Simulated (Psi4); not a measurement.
C2H3O2, charge -1, singlet, at the geometry of the source list (a gas-phase anion, which may not be bound at this level); REVPBE/cc-pVDZ run with Psi4 1.11.

Here is a job for Psi4.
```
memory 2 GB

molecule {
-1 1
C    -1.05528800   -0.06733800    0.00000000
O    -0.83509800   -1.26168100    0.00000000
O    -0.12407900    0.90336900    0.00000000
H    -2.05243900    0.39112600    0.00000000
C     1.23282000    0.41381500    0.00000000
H     1.41704200   -0.18964400    0.88939700
H     1.41704200   -0.18964400   -0.88939700
}

set {
  basis cc-pvdz
}

energy('revpbe')
print_variables()
```

Question: What does Psi4 print? Leave out banner, timings and long lists.

Answer: 
```
   => Loading Basis Set <=

    Name: CC-PVDZ
    Role: ORBITAL
    Keyword: BASIS

         ---------------------------------------------------------
                                   SCF
               by Justin Turney, Rob Parrish, Andy Simmonett
                          and Daniel G. A. Smith
                              RKS Reference
         ---------------------------------------------------------

  ==> Geometry <==

    Molecular point group: cs
    Full point group: Cs

    Geometry (in Angstrom), charge = -1, multiplicity = 1:

       Center              X                  Y                   Z               Mass
    ------------   -----------------  -----------------  -----------------  -----------------
         C           -0.844762442034    -0.040877607178     0.000000000000    12.000000000000
         O           -0.624572442034    -1.235220607178     0.000000000000    15.994914619570
         O            0.086446557966     0.929829392822     0.000000000000    15.994914619570
         H           -1.841913442034     0.417586392822     0.000000000000     1.007825032230
         C            1.443345557966     0.440275392822     0.000000000000    12.000000000000
         H            1.627567557966    -0.163183607178     0.889397000000     1.007825032230
         H            1.627567557966    -0.163183607178    -0.889397000000     1.007825032230

  Running in cs symmetry.

  Rotational constants: A =      0.65832  B =      0.25134  C =      0.18838 [cm^-1]
  Rotational constants: A =  19735.95842  B =   7534.99046  C =   5647.38035 [MHz]
  Nuclear repulsion =  114.081714506359233

  Charge       = -1
  Multiplicity = 1
  Electrons    = 32
  Nalpha       = 16
  Nbeta        = 16

  ==> Algorithm <==

  SCF Algorithm Type is DF.
  DIIS enabled.
  MOM disabled.
  Fractional occupation disabled.
  Guess Type is SAD.
  Energy threshold   = 1.00e-06
  Density threshold  = 1.00e-06
  Integral threshold = 1.00e-12

  ==> Primary Basis <==

  Basis Set: CC-PVDZ
    Blend: CC-PVDZ
    Number of shells: 33
    Number of basis functions: 71
    Number of Cartesian functions: 75
    Spherical Harmonics?: true
    Max angular momentum: 2

  ==> DFT Potential <==

   => LibXC <=

    Version 7.1.2
    S. Lehtola, C. Steigemann, M. J. T. Oliveira, and M. A. L. Marques,  SoftwareX 7, 1–5 (2018) (10.1016/j.softx.2017.11.002)

   => Composite Functional: REVPBE <=

    revPBE GGA Exchange-Correlation Functional

[...]
   @DF-RKS iter   6:  -228.32478827193034   -5.35724e-03   1.01555e-03 ADIIS/DIIS
   @DF-RKS iter   7:  -228.32599659947331   -1.20833e-03   1.62649e-04 ADIIS/DIIS
   @DF-RKS iter   8:  -228.32602394417802   -2.73447e-05   6.76351e-05 DIIS
   @DF-RKS iter   9:  -228.32603019793169   -6.25375e-06   6.63262e-06 DIIS
   @DF-RKS iter  10:  -228.32603026812274   -7.01910e-08   9.38155e-07 DIIS
  Energy and wave function converged.

  ==> Post-Iterations <==

   Electrons on quadrature grid:
      Ntotal   =   32.0000201724 ; deviation = 2.017e-05

    Orbital Energies [Eh]
    ---------------------

    Doubly Occupied:

[...]
      13Ap     0.143349

    Virtual:

[...]
      49Ap     3.615463

    Final Occupation by Irrep:
             Ap   App
    DOCC [    13,    3 ]
    NA   [    13,    3 ]
    NB   [    13,    3 ]

  @DF-RKS Final Energy:  -228.32603026812274

   => Energetics <=

    Nuclear Repulsion Energy =            114.0817145063592335
    One-Electron Energy =                -544.8415769866406890
    Two-Electron Energy =                 231.7419704890922389
    DFT Exchange-Correlation Energy =     -29.3081382769335193
    Empirical Dispersion Energy =           0.0000000000000000
    VV10 Nonlocal Energy =                  0.0000000000000000
    Total Energy =                       -228.3260302681227358

Computation Completed

Properties will be evaluated at   0.000000,   0.000000,   0.000000 [a0]

Properties computed using the SCF density matrix

 Multipole Moments:

 ------------------------------------------------------------------------------------
     Multipole            Electronic (a.u.)      Nuclear  (a.u.)        Total (a.u.)
 ------------------------------------------------------------------------------------

 L = 1.  Multiply by 2.5417464519 to convert [e a0] to [Debye]
 Dipole X            :         -3.1171516            1.3222665           -1.7948851
 Dipole Y            :         -0.4621622            0.0840478           -0.3781144
 Dipole Z            :          0.0000000            0.0000000            0.0000000
 Magnitude           :                                                    1.8342800

 ------------------------------------------------------------------------------------

  Variable Map:
  ----------------------------------------------------------------------------
[...]
  Array Variable Map:
  ----------------------------------------------------------------------------
[...]
[...]
```
